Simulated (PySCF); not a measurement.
# C₅H₁₀S: NMR shifts in gas and solvents

Aim: compute the NMR shifts of C₅H₁₀S (`SC1CCCC1`), and see what a dielectric continuum does where one was used.

The runs use PySCF 2.14.0, with density-fitted response routines of our own; the level of theory stands in each step. All values are computed, except where a source is named. Atoms count from 0, in the outputs and in this text.

**What was measured.**

From Pretsch, Buehlmann, Badertscher, Structure Determination of Organic Compounds, 4th ed. (2009), for a solution: ¹³C shift of C1 against TMS 38.3 ppm; ¹³C shift of C2, C5 against TMS 37.7 ppm; ¹³C shift of C3, C4 against TMS 24.6 ppm.

The runs below are set against these values where they give the same quantity.

### Step 1. Starting geometry

16 atoms, charge 0, multiplicity 1; geometry from: GFN2-xTB. The atoms were then displaced at random by about 0.01 Å, so the start is not that level's minimum.

Bonds of the start (Å): S0–C1 1.84, C1–C2 1.53, C2–C3 1.49, C3–C4 1.55, C4–C5 1.53, C5–C1 1.52, S0–H6 1.35, C1–H7 1.10, C2–H8 1.10, C2–H9 1.11, C3–H10 1.13, C3–H11 1.08, C4–H12 1.10, C4–H13 1.08, C5–H14 1.09, C5–H15 1.09.

### Step 2. Relaxing the molecule at PBE0-D3(BJ)/def2-TZVP

What the job is given:

```
{"job": {"xc": "PBE0", "basis": "def2-TZVP", "d3": "d3bj", "grid": 2, "shake": 0.01, "kind": "geom"}, "charge": 0, "multiplicity": 1}
S      2.290190     0.685470    -0.435140
C      1.077130    -0.469150     0.316390
C      0.109970     0.223130     1.278700
C     -0.970120     0.768780     0.402700
C     -0.990630    -0.087790    -0.892680
C      0.150530    -1.086840    -0.716860
H      1.362830     1.506520    -0.977510
H      1.745100    -1.188890     0.801600
H     -0.256670    -0.513800     2.006170
H      0.619310     1.006840     1.871490
H     -1.970440     0.695330     0.927520
H     -0.827180     1.819110     0.179810
H     -1.965630    -0.580300    -1.047760
H     -0.826900     0.553220    -1.746420
H      0.660630    -1.315490    -1.652190
H     -0.227150    -2.018500    -0.305070
```

The run is started by

```
OMP_NUM_THREADS=1 python probes_run.py task.json out
```

This one command runs all jobs of the session in turn.

Log:

```text
step   0  E = -594.45698813  max force = 0.044344
step   1  E = -594.45977609  max force = 0.003592
step   2  E = -594.46019743  max force = 0.001662
step   3  E = -594.46027962  max force = 0.000526
step   4  E = -594.46032348  max force = 0.000688
step   5  E = -594.46037599  max force = 0.001058
step   6  E = -594.46040471  max force = 0.000792
step   7  E = -594.46041474  max force = 0.000251
optimisation converged
```

Wall time 4.3 min (1 thread of Arm Neoverse V1, shared host); peak memory 1.2 GiB.

Step by step:

| step | energy from step 0 (eV) | largest force component (eV/Å) |
| --- | --- | --- |
| 0 | 0.0000 | 2.2803 |
| 1 | -0.0759 | 0.1847 |
| 2 | -0.0873 | 0.0855 |
| 3 | -0.0896 | 0.0270 |
| 4 | -0.0908 | 0.0354 |
| 5 | -0.0922 | 0.0544 |
| 6 | -0.0930 | 0.0407 |
| 7 | -0.0932 | 0.0129 |

Close pairs (by a distance rule), those that changed most:

| bond | before (Å) | after (Å) | change (Å) |
| --- | --- | --- | --- |
| C3–H10 | 1.132 | 1.091 | -0.041 |
| C2–C3 | 1.494 | 1.535 | +0.041 |
| C2–H9 | 1.107 | 1.090 | -0.017 |
| S0–C1 | 1.836 | 1.822 | -0.014 |
| C4–H12 | 1.103 | 1.091 | -0.012 |
| C4–H13 | 1.080 | 1.092 | +0.012 |
| S0–H6 | 1.352 | 1.342 | -0.010 |
| C3–H11 | 1.083 | 1.092 | +0.009 |

The end geometry stands in the next job.

| at the end point | value |
| --- | --- |
| point group (found at 0.08 Å tolerance) | Cs |
| rotational constants (GHz, main isotopes) | 4.625, 2.231, 2.021 |
| dipole moment (D) | 1.85 |

### Step 3. Shielding tensors: PBE0/pcSseg-2

What the job is given:

```
{"job": {"kind": "nmr", "xc": "PBE0", "basis": "pcSseg-2"}, "charge": 0, "multiplicity": 1}
S      2.189687     1.023312     0.038234
C      1.065942    -0.340058     0.483187
C     -0.141319     0.110175     1.299971
C     -1.148611     0.608686     0.255033
C     -0.779675    -0.111171    -1.062275
C      0.416032    -1.009515    -0.723895
H      1.290915     1.775437    -0.616147
H      1.714884    -1.021191     1.037677
H     -0.545277    -0.764502     1.820852
H      0.109497     0.858013     2.052185
H     -2.175611     0.407104     0.563313
H     -1.070738     1.691743     0.135805
H     -1.611838    -0.689017    -1.466848
H     -0.505417     0.614134    -1.831676
H      1.106204    -1.148864    -1.555926
H      0.063110    -1.999209    -0.413746
```

With the program's defaults for keys left out, this is: GIAO PBE0/pcSseg-2 NMR shielding, non-relativistic, gas phase.

Log:

```text
coarse grid: 13256 points
cycle   1  E = -594.4077291189  dE =  5.967e-01  |g| = 3.750e-01  |ddm| = 2.649e+00
cycle   2  E = -594.3999035073  dE =  7.826e-03  |g| = 4.291e-01  |ddm| = 7.369e-01
cycle   3  E = -594.4468552077  dE = -4.695e-02  |g| = 6.213e-02  |ddm| = 3.724e-01
cycle   4  E = -594.4475986216  dE = -7.434e-04  |g| = 2.772e-02  |ddm| = 1.026e-01
cycle   5  E = -594.4477665682  dE = -1.679e-04  |g| = 6.390e-03  |ddm| = 3.466e-02
cycle   6  E = -594.4477745021  dE = -7.934e-06  |g| = 2.406e-03  |ddm| = 7.410e-03
final grid: 121512 points
cycle   7  E = -594.4568804056  dE = -1.386e-04  |g| = 1.000e-02  |ddm| = 1.057e-01
cycle   8  E = -594.4568626198  dE =  1.779e-05  |g| = 1.306e-02  |ddm| = 2.059e-02
cycle   9  E = -594.4569046221  dE = -4.200e-05  |g| = 1.048e-03  |ddm| = 1.202e-02
cycle  10  E = -594.4569048233  dE = -2.012e-07  |g| = 4.378e-04  |ddm| = 1.644e-03
cycle  11  E = -594.4569048664  dE = -4.307e-08  |g| = 1.230e-04  |ddm| = 5.309e-04
cycle  12  E = -594.4569048698  dE = -3.469e-09  |g| = 2.297e-05  |ddm| = 1.501e-04
cycle  13  E = -594.4569048700  dE = -1.376e-10  |g| = 3.118e-06  |ddm| = 3.842e-05
converged SCF energy = -594.4569048700

GIAO shielding tensors (ppm)
atom      isotropic    diamagn.    paramagn.     s11        s22        s33       span
  0 S      552.823    1055.852    -503.028    341.107    551.301    766.061    424.954
  1 C      136.894     246.186    -109.292    123.841    142.209    144.632     20.791
  2 C      144.738     245.733    -100.996    119.202    143.214    171.797     52.595
  3 C      162.986     245.253     -82.267    131.423    172.288    185.245     53.822
  4 C      162.954     245.280     -82.326    131.570    172.092    185.200     53.629
  5 C      144.611     245.772    -101.161    119.145    143.234    171.454     52.309
  6 H       29.295      32.447      -3.152     22.009     29.909     35.967     13.957
  7 H       28.514      30.115      -1.601     23.563     26.677     35.302     11.739
  8 H       29.599      31.250      -1.650     24.477     27.301     37.020     12.543
  9 H       29.664      29.950      -0.285     25.535     27.581     35.877     10.342
 10 H       29.811      29.924      -0.113     24.596     27.533     37.303     12.708
 11 H       29.622      31.504      -1.883     26.063     26.724     36.077     10.014
 12 H       29.810      29.905      -0.095     24.620     27.511     37.300     12.680
 13 H       29.619      31.546      -1.927     26.121     26.704     36.032      9.912
 14 H       29.668      29.937      -0.269     25.528     27.553     35.923     10.394
 15 H       29.609      31.282      -1.673     24.524     27.279     37.025     12.501
```

Run time: 79 s. Hardware: 1 thread of Arm Neoverse V1, shared host; peak memory 1.5 GiB.

Shifts follow as δ = σ(reference) − σ, with reference shieldings (ppm) from runs at the same level and on the same kind of geometry: ¹H TMS 31.52, ¹³C TMS 186.0, ³³S CS2 513. The references are single molecules in the gas phase. Atoms listed in one row are averaged.

| atoms | environment | σ (ppm) | δ (ppm) | measured |
| --- | --- | --- | --- | --- |
| C1 | sp3 CH bonded to S | 136.9 | 49.1 | 38.3 |
| C2, C5 | sp3 CH2 in a ring | 144.7 | 41.4 | 37.7 |
| C3, C4 | sp3 CH2 in a ring | 163.0 | 23.1 | 24.6 |
| H7 | hydrogen on an sp3 CH bonded to S | 28.51 | 3.01 | – |
| H6 | hydrogen on a thiol sulfur | 29.30 | 2.23 | – |
| H8, H15 | hydrogen on an sp3 CH2 in a ring | 29.60 | 1.92 | – |
| H11, H13 | hydrogen on an sp3 CH2 in a ring | 29.62 | 1.90 | – |
| H9, H14 | hydrogen on an sp3 CH2 in a ring | 29.67 | 1.86 | – |
| H10, H12 | hydrogen on an sp3 CH2 in a ring | 29.81 | 1.71 | – |
| S0 | thiol sulfur | 553 | -40 | – |

Sources of the measured values: solution, not stated per compound (mostly CDCl3 or CCl4); Pretsch, Buehlmann, Badertscher, Structure Determination of Organic Compounds, 4th ed. (2009), against TMS.

Charges from the same density, by scheme (e):

| atoms | Mulliken | IAO | Hirshfeld | ESP fit |
| --- | --- | --- | --- | --- |
| S0 | -0.12 | -0.09 | -0.05 | -0.34 |
| C1 | -0.10 | -0.18 | -0.04 | -0.03 |
| C2, C5 | -0.07 | -0.27 | -0.08 | -0.17 |
| C3, C4 | -0.09 | -0.28 | -0.08 | -0.04 |

Mayer bond orders: S0–C1 0.97, C1–C2 0.96, C2–C3 0.98, C3–C4 0.99, C4–C5 0.98, C5–C1 0.96.

Ring of atoms C1, C2, C3, C4, C5: NICS(0) -6.3, NICS(1) -4.2, NICS(1)zz -7.1 ppm (means of both faces).

The fields below are evaluated on a grid from the run's orbitals.

Frontier orbitals at PBE0/pcSseg-2, with the share of their density that lies nearest to each atom:

| orbital | energy (eV) | lies on |
| --- | --- | --- |
| HOMO | -6.69 | S0 74 %; H6 10 % |
| LUMO | 0.26 | H6 17 %; S0 16 %; H7, H11, H13 about 9 % each |

ELF in a plane through or near 7 of the atoms.

Values, 10 rows by 14 columns:
```
0.00 0.00 0.00 0.00 0.00 0.00 0.00 0.00 0.00 0.00 0.00 0.00 0.00 0.00
0.00 0.00 0.00 0.00 0.00 0.04 0.09 0.01 0.00 0.00 0.00 0.00 0.00 0.00
0.00 0.00 0.00 0.00 0.25 0.98 0.99 0.60 0.01 0.04 0.10 0.01 0.00 0.00
0.00 0.00 0.00 0.00 0.04 0.78 0.90 0.61 0.42 0.91 0.99 0.83 0.01 0.00
0.00 0.00 0.00 0.08 0.31 0.79 0.78 0.82 0.44 0.92 0.97 0.68 0.01 0.00
0.00 0.00 0.01 0.29 0.75 0.47 0.72 0.20 0.70 0.57 0.22 0.02 0.00 0.00
0.00 0.00 0.00 0.01 0.06 0.51 0.34 0.60 0.65 0.98 1.00 0.89 0.02 0.00
0.00 0.00 0.00 0.00 0.21 0.99 1.00 0.63 0.06 0.37 0.72 0.27 0.00 0.00
0.00 0.00 0.00 0.00 0.03 0.64 0.78 0.22 0.00 0.00 0.00 0.00 0.00 0.00
0.00 0.00 0.00 0.00 0.00 0.00 0.00 0.00 0.00 0.00 0.00 0.00 0.00 0.00
```
The map spans 9.3 Å across and 9.4 Å up, centred on the molecule. Atoms in the plane (x, y in Å): C1 (-1.2, 0.0), C2 (-0.3, 1.2), C5 (-0.3, -1.2), H9 (-0.7, 2.1), H10 (1.9, 1.2), H12 (1.9, -1.2), H14 (-0.7, -2.1).

log10 of the density (e/Å³) in the same plane.

Ten even steps from '0' (-4.0) to '9' (1.2):
```
0000000000000000000000000000
0000000000000000000000000000
0000000011222221100000000000
0000000123344432211110000000
0000011234566554333332210000
0000112345677765544443321000
0001123345678776666665432100
0012234455778987778875432100
0012345566778877887775432100
0022345778987767777654421100
0022355678987767777654421100
0012344566778877887775432100
0012234455778987778875432100
0001223345678776666765432100
0000112345677765545443321000
0000011234566554333332210000
0000000123344332211111000000
0000000011222221100000000000
0000000000000000000000000000
0000000000000000000000000000
```
The map spans 9.3 Å across and 9.4 Å up, centred on the molecule. Atoms in the plane (x, y in Å): C1 (-1.2, 0.0), C2 (-0.3, 1.2), C5 (-0.3, -1.2), H9 (-0.7, 2.1), H10 (1.9, 1.2), H12 (1.9, -1.2), H14 (-0.7, -2.1).

On the surface of density 0.002 e/bohr³ the electrostatic potential runs, from the 1st to the 99th percentile, from -1.05 V near S0 to 0.97 V near H6.

### Step 4. Nuclear shieldings: KT3/pcSseg-2

The job, as its differences from that of step 3:

```diff
@@ -1,2 +1,2 @@
-{"job": {"kind": "nmr", "xc": "PBE0", "basis": "pcSseg-2"}, "charge": 0, "multiplicity": 1}
+{"job": {"kind": "nmr", "xc": "KT3", "basis": "pcSseg-2", "pop": false}, "charge": 0, "multiplicity": 1}
 S      2.189687     1.023312     0.038234
```

Level: GIAO KT3/pcSseg-2 NMR shielding, non-relativistic, gas phase.

Log:

```text
coarse grid: 13256 points
cycle   1  E = -600.7876032415  dE =  4.137e-01  |g| = 5.306e-01  |ddm| = 2.675e+00
cycle   2  E = -600.6590690042  dE =  1.285e-01  |g| = 8.767e-01  |ddm| = 1.430e+00
cycle   3  E = -600.8663456231  dE = -2.073e-01  |g| = 1.298e-01  |ddm| = 9.570e-01
cycle   4  E = -600.8700123470  dE = -3.667e-03  |g| = 3.857e-02  |ddm| = 1.833e-01
cycle   5  E = -600.8703542523  dE = -3.419e-04  |g| = 1.241e-02  |ddm| = 4.875e-02
cycle   6  E = -600.8703871969  dE = -3.294e-05  |g| = 4.583e-03  |ddm| = 1.609e-02
cycle   7  E = -600.8703930687  dE = -5.872e-06  |g| = 4.321e-04  |ddm| = 7.171e-03
final grid: 121512 points
cycle   8  E = -600.8987197378  dE = -4.754e-04  |g| = 6.666e-03  |ddm| = 2.177e-01
cycle   9  E = -600.8987207844  dE = -1.047e-06  |g| = 2.705e-03  |ddm| = 9.113e-03
cycle  10  E = -600.8987213571  dE = -5.726e-07  |g| = 1.873e-03  |ddm| = 6.135e-03
cycle  11  E = -600.8987222912  dE = -9.341e-07  |g| = 2.463e-04  |ddm| = 2.518e-03
cycle  12  E = -600.8987222966  dE = -5.413e-09  |g| = 1.760e-04  |ddm| = 4.519e-04
cycle  13  E = -600.8987223046  dE = -8.018e-09  |g| = 2.043e-05  |ddm| = 2.861e-04
cycle  14  E = -600.8987223047  dE = -9.027e-11  |g| = 8.840e-06  |ddm| = 3.117e-05
converged SCF energy = -600.8987223047

GIAO shielding tensors (ppm)
atom      isotropic    diamagn.    paramagn.     s11        s22        s33       span
  0 S      555.927    1057.672    -501.744    355.626    552.951    759.204    403.578
  1 C      132.526     247.335    -114.809    119.815    138.123    139.641     19.826
  2 C      141.641     246.442    -104.801    117.145    139.991    167.787     50.642
  3 C      159.087     245.265     -86.179    128.733    166.983    181.545     52.811
  4 C      159.073     245.304     -86.231    128.869    166.819    181.531     52.663
  5 C      141.535     246.498    -104.963    117.107    140.039    167.459     50.351
  6 H       29.522      33.282      -3.760     22.402     30.139     36.024     13.621
  7 H       28.455      29.682      -1.227     23.750     26.710     34.906     11.156
  8 H       29.605      31.533      -1.928     24.656     27.368     36.791     12.135
  9 H       29.689      29.783      -0.094     25.762     27.803     35.502      9.741
 10 H       29.867      29.530       0.337     24.840     27.836     36.927     12.087
 11 H       29.650      31.649      -1.999     26.237     26.914     35.800      9.563
 12 H       29.866      29.504       0.362     24.863     27.814     36.919     12.056
 13 H       29.647      31.708      -2.061     26.290     26.892     35.759      9.469
 14 H       29.693      29.769      -0.076     25.755     27.775     35.549      9.794
 15 H       29.616      31.576      -1.960     24.702     27.346     36.799     12.097
```

It took 92 s on 1 thread of Arm Neoverse V1, shared host; peak memory 1.3 GiB.

This run: δ C1 50.7, C2 41.6, C3 24.2, S0 -21, H7 3.17, H6 2.11 ppm (means over like atoms).

### Step 5. Shielding tensors: wB97X-D/pcSseg-2

The job, as its differences from that of step 4:

```diff
@@ -1,2 +1,2 @@
-{"job": {"kind": "nmr", "xc": "KT3", "basis": "pcSseg-2", "pop": false}, "charge": 0, "multiplicity": 1}
+{"job": {"kind": "nmr", "xc": "wB97X-D", "basis": "pcSseg-2", "pop": false}, "charge": 0, "multiplicity": 1}
 S      2.189687     1.023312     0.038234
```

Method: GIAO wB97X-D/pcSseg-2 NMR shielding, non-relativistic, gas phase.

Log:

```text
coarse grid: 13256 points
cycle   1  E = -594.7311163780  dE =  8.520e-01  |g| = 2.973e-01  |ddm| = 2.606e+00
cycle   2  E = -594.7513446812  dE = -2.023e-02  |g| = 1.888e-01  |ddm| = 5.341e-01
cycle   3  E = -594.7592723546  dE = -7.928e-03  |g| = 3.561e-02  |ddm| = 1.791e-01
cycle   4  E = -594.7595683442  dE = -2.960e-04  |g| = 1.210e-02  |ddm| = 4.560e-02
cycle   5  E = -594.7596092360  dE = -4.089e-05  |g| = 4.179e-03  |ddm| = 2.329e-02
cycle   6  E = -594.7596139296  dE = -4.694e-06  |g| = 8.630e-04  |ddm| = 5.696e-03
final grid: 121512 points
cycle   7  E = -594.7717202479  dE = -3.814e-04  |g| = 8.343e-03  |ddm| = 8.406e-02
cycle   8  E = -594.7717243737  dE = -4.126e-06  |g| = 7.319e-03  |ddm| = 1.403e-02
cycle   9  E = -594.7717363107  dE = -1.194e-05  |g| = 8.393e-04  |ddm| = 6.617e-03
cycle  10  E = -594.7717365017  dE = -1.910e-07  |g| = 3.339e-04  |ddm| = 1.396e-03
cycle  11  E = -594.7717365280  dE = -2.634e-08  |g| = 8.825e-05  |ddm| = 5.080e-04
cycle  12  E = -594.7717365306  dE = -2.556e-09  |g| = 2.370e-05  |ddm| = 1.601e-04
cycle  13  E = -594.7717365309  dE = -2.706e-10  |g| = 6.259e-06  |ddm| = 7.888e-05
converged SCF energy = -594.7717365309

GIAO shielding tensors (ppm)
atom      isotropic    diamagn.    paramagn.     s11        s22        s33       span
  0 S      545.115    1055.965    -510.850    329.563    542.141    763.641    434.078
  1 C      138.061     244.567    -106.506    125.132    143.106    145.944     20.812
  2 C      145.060     244.322     -99.262    119.787    143.472    171.921     52.135
  3 C      163.031     244.268     -81.237    131.921    172.411    184.761     52.840
  4 C      163.004     244.255     -81.251    132.090    172.220    184.702     52.612
  5 C      144.932     244.345     -99.413    119.727    143.487    171.582     51.856
  6 H       29.433      32.448      -3.016     22.164     30.043     36.090     13.926
  7 H       28.760      30.124      -1.365     23.806     26.901     35.571     11.765
  8 H       29.786      31.220      -1.435     24.715     27.485     37.157     12.442
  9 H       29.809      30.037      -0.228     25.688     27.713     36.026     10.338
 10 H       29.944      30.070      -0.126     24.760     27.625     37.448     12.687
 11 H       29.780      31.611      -1.831     26.244     26.898     36.198      9.954
 12 H       29.945      30.053      -0.108     24.785     27.605     37.446     12.662
 13 H       29.780      31.649      -1.869     26.304     26.881     36.155      9.851
 14 H       29.812      30.025      -0.212     25.682     27.685     36.070     10.388
 15 H       29.794      31.245      -1.451     24.758     27.464     37.160     12.402
```

It took 89 s on 1 thread of Arm Neoverse V1, shared host; peak memory 1.8 GiB.

Key values: δ C1 48.2, C2 41.3, C3 23.3, S0 -34, H7 2.87, H6 2.20 ppm (means over like atoms).

### Step 6. Shielding tensors: B97-2/pcSseg-2

The job, as its differences from that of step 5:

```diff
@@ -1,2 +1,2 @@
-{"job": {"kind": "nmr", "xc": "wB97X-D", "basis": "pcSseg-2", "pop": false}, "charge": 0, "multiplicity": 1}
+{"job": {"kind": "nmr", "xc": "B97-2", "basis": "pcSseg-2", "pop": false}, "charge": 0, "multiplicity": 1}
 S      2.189687     1.023312     0.038234
```

With the program's defaults for keys left out, this is: GIAO B97-2/pcSseg-2 NMR shielding, non-relativistic, gas phase.

Log:

```text
coarse grid: 13256 points
cycle   1  E = -594.7431406260  dE =  5.526e-01  |g| = 3.838e-01  |ddm| = 2.643e+00
cycle   2  E = -594.7313773337  dE =  1.176e-02  |g| = 4.562e-01  |ddm| = 7.729e-01
cycle   3  E = -594.7847319970  dE = -5.335e-02  |g| = 6.502e-02  |ddm| = 3.992e-01
cycle   4  E = -594.7855591110  dE = -8.271e-04  |g| = 2.812e-02  |ddm| = 1.037e-01
cycle   5  E = -594.7857315138  dE = -1.724e-04  |g| = 6.761e-03  |ddm| = 3.487e-02
cycle   6  E = -594.7857407996  dE = -9.286e-06  |g| = 2.448e-03  |ddm| = 7.604e-03
final grid: 121512 points
cycle   7  E = -594.7931464120  dE = -1.633e-04  |g| = 5.406e-03  |ddm| = 1.155e-01
cycle   8  E = -594.7931426817  dE =  3.730e-06  |g| = 6.484e-03  |ddm| = 1.265e-02
cycle   9  E = -594.7931532923  dE = -1.061e-05  |g| = 5.278e-04  |ddm| = 6.227e-03
cycle  10  E = -594.7931533455  dE = -5.323e-08  |g| = 1.423e-04  |ddm| = 8.540e-04
cycle  11  E = -594.7931533498  dE = -4.320e-09  |g| = 5.629e-05  |ddm| = 2.732e-04
cycle  12  E = -594.7931533505  dE = -6.985e-10  |g| = 9.961e-06  |ddm| = 9.205e-05
converged SCF energy = -594.7931533505

GIAO shielding tensors (ppm)
atom      isotropic    diamagn.    paramagn.     s11        s22        s33       span
  0 S      550.768    1056.407    -505.639    344.802    545.548    761.954    417.152
  1 C      135.914     246.811    -110.897    123.166    141.128    143.448     20.282
  2 C      144.182     246.395    -102.214    119.259    142.782    170.505     51.246
  3 C      161.709     245.901     -84.192    130.957    170.578    183.591     52.635
  4 C      161.682     245.922     -84.240    131.101    170.396    183.549     52.448
  5 C      144.060     246.432    -102.372    119.203    142.805    170.172     50.969
  6 H       29.469      32.882      -3.412     22.199     30.121     36.088     13.889
  7 H       28.638      30.129      -1.491     23.766     26.842     35.307     11.541
  8 H       29.713      31.460      -1.747     24.687     27.432     37.020     12.333
  9 H       29.765      30.037      -0.271     25.695     27.733     35.869     10.174
 10 H       29.927      30.015      -0.089     24.802     27.691     37.287     12.486
 11 H       29.738      31.764      -2.026     26.253     26.894     36.068      9.814
 12 H       29.926      29.993      -0.067     24.825     27.669     37.284     12.459
 13 H       29.736      31.809      -2.073     26.309     26.875     36.023      9.714
 14 H       29.769      30.021      -0.252     25.688     27.705     35.913     10.225
 15 H       29.723      31.494      -1.772     24.733     27.410     37.025     12.292
```

Run time: 63 s. Hardware: 1 thread of Arm Neoverse V1, shared host; peak memory 1.6 GiB.

In short: δ C1 49.5, C2 41.3, C3 23.7, S0 -34, H7 3.00, H6 2.17 ppm (means over like atoms).

[end of part 1 of 2]
